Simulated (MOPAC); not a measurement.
Input for MOPAC: PM3 on NH3 (SMILES N), a point of a bond scan (R = 0.811 Å).

```
PM3 1SCF PRECISE CHARGE=0 THREADS=1
H3N

N      0.00036149 1    -0.00090697 1     0.11164536 1
H     -0.46838361 1    -0.59008444 1    -0.18936694 1
H     -0.27905272 1     0.70239527 1    -0.17948023 1
H      0.74562886 1    -0.10777595 1    -0.18937961 1
```

It printed:

```
*******************************************************************************
 **                                                                           **
 **                              MOPAC v23.2.5                                **
 **                                                                           **
 *******************************************************************************
 ** MOPAC's Digital Object Identifier: https://doi.org/10.5281/zenodo.6511958 **
 **                                                                           **
 ** Please cite the open-source release paper for use of this MOPAC version:  **
 ** J. E. Moussa and J. J. P. Stewart (2026)                                  **
 ** MOPAC: An open-source semiempirical molecular orbital program             **
 ** J. Open Source Softw., 11(119), 8025, https://doi.org/10.21105/joss.08025 **
 *******************************************************************************

                              PM3 CALCULATION RESULTS

 *******************************************************************************
 *  PM3        - The PM3 Hamiltonian to be used
 *
 *
 *
 *                 CHARGE ON SYSTEM = 0
 *
 *
 *
 *  PRECISE    - TIGHTER CRITERIA TO BE USED
 *  1SCF       - DO 1 SCF AND THEN STOP
 *  THREADS=1  - MULTI-THREADING NOT USED
 *  T=         - A TIME OF 172800.0 SECONDS REQUESTED
 *  DUMP=N     - RESTART FILE WRITTEN EVERY 7200.0 SECONDS REQUESTED
 *******************************************************************************
PM3 1SCF PRECISE CHARGE=0 THREADS=1
 H3N

   ATOM   CHEMICAL          X               Y               Z
  NUMBER   SYMBOL      (ANGSTROMS)     (ANGSTROMS)     (ANGSTROMS)

     1       N          0.00036149  *  -0.00090697  *   0.11164536  *
     2       H         -0.46838361  *  -0.59008444  *  -0.18936694  *
     3       H         -0.27905272  *   0.70239527  *  -0.17948023  *
     4       H          0.74562886  *  -0.10777595  *  -0.18937961  *



          CARTESIAN COORDINATES

    NO.       ATOM           X           Y           Z

     1         N          0.0004     -0.0009      0.1116
     2         H         -0.4684     -0.5901     -0.1894
     3         H         -0.2791      0.7024     -0.1795
     4         H          0.7456     -0.1078     -0.1894

  H: (PM3): J. J. P. STEWART, J. COMP. CHEM. 10, 209 (1989).
  N: (PM3): J. J. P. STEWART, J. COMP. CHEM. 10, 209 (1989).

           Empirical Formula: H3 N  =     4 atoms



      MOLECULAR POINT GROUP   :   C3v


      RHF CALCULATION, NO. OF DOUBLY OCCUPIED LEVELS = 4


 -------------------------------------------------------------------------------
 PM3 1SCF PRECISE CHARGE=0 THREADS=1
 H3N



     1SCF WAS SPECIFIED, SO BFGS WAS NOT USED
     SCF FIELD WAS ACHIEVED


                              PM3 CALCULATION
                                                       MOPAC v23.2.5 Linux




          FINAL HEAT OF FORMATION =         71.58760 KCAL/MOL =     299.52251 KJ/MOL


          COSMO AREA              =         44.47 SQUARE ANGSTROMS
          COSMO VOLUME            =         27.44 CUBIC ANGSTROMS

          IONIZATION POTENTIAL    =          9.372303 EV
          HOMO LUMO ENERGIES (EV) =         -9.372  4.574
          NO. OF FILLED LEVELS    =          4
          MOLECULAR WEIGHT        =         17.0304         POINT GROUP:  C3v

          MOLECULAR DIMENSIONS (Angstroms)

            Atom       Atom       Distance
            H     4    H     2     1.30631
            H     3    H     2     1.13130
            H     3    N     1     0.29773


          SCF CALCULATIONS        =          1





   ATOM   CHEMICAL          X               Y               Z
  NUMBER   SYMBOL      (ANGSTROMS)     (ANGSTROMS)     (ANGSTROMS)

     1       N          0.00036149  *  -0.00090697  *   0.11164536  *
     2       H         -0.46838361  *  -0.59008444  *  -0.18936694  *
     3       H         -0.27905272  *   0.70239527  *  -0.17948023  *
     4       H          0.74562886  *  -0.10777595  *  -0.18937961  *

                             CARTESIAN COORDINATES

   1    N        0.000361490    -0.000906970     0.111645360
   2    H       -0.468383610    -0.590084440    -0.189366940
   3    H       -0.279052720     0.702395270    -0.179480230
   4    H        0.745628860    -0.107775950    -0.189379610


           Empirical Formula: H3 N  =     4 atoms



      MOLECULAR POINT GROUP   :   C3v


                  EIGENVALUES
 -32.02074 -15.79040 -15.79040  -9.37230   4.57416   6.43845   6.43845


              NET ATOMIC CHARGES AND DIPOLE CONTRIBUTIONS

  ATOM NO.   TYPE          CHARGE      No. of ELECS.   s-Pop       p-Pop
    1          N           0.136939        4.8631     1.30911     3.55395
    2          H          -0.045646        1.0456     1.04565
    3          H          -0.045646        1.0456     1.04565
    4          H          -0.045646        1.0456     1.04565
 DIPOLE           X         Y         Z       TOTAL
 POINT-CHG.     0.001    -0.002     0.196     0.196
 HYBRID        -0.005     0.013    -1.628     1.629
 SUM           -0.005     0.012    -1.433     1.433


          ATOMIC ORBITAL ELECTRON POPULATIONS

     Atom    s        px        py        pz
    1  N   1.30911   0.94868   0.94872   1.65655
    2  H   1.04565
    3  H   1.04565
    4  H   1.04565

 **********************
 *                    *
 * JOB ENDED NORMALLY *
 *                    *
 **********************




 == MOPAC DONE ==
```

The run finished.

Cost: about 0.010 core-seconds (a rough figure).
